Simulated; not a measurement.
Problem. Ni (fcc (Cu type), space group No. 225) is relaxed with PBE in a plane-wave PAW code. What lattice parameters of the conventional cell result?

Solution. a = 3.519 Å.

Measured, for comparison: a (Å) 3.508 [static lattice; 0 K; as given in Daniel Mejia-Rodriguez, S. B. Trickey, Physical review. B. (2018), arXiv:1807.09216] against 3.519. The calculation is for a static lattice.

Space group Fm-3m (fcc (Cu type)). The cell was relaxed with PBE under the symmetry of its start. The final state is ferromagnetic, chosen from 3 collinear starts compared on coarse meshes (ties went to the first, and starts can fall back to one state), not a proven ground state. Textbook magnetic order: ferromagnetic.

Potentials: the later of the program's two PAW sets.
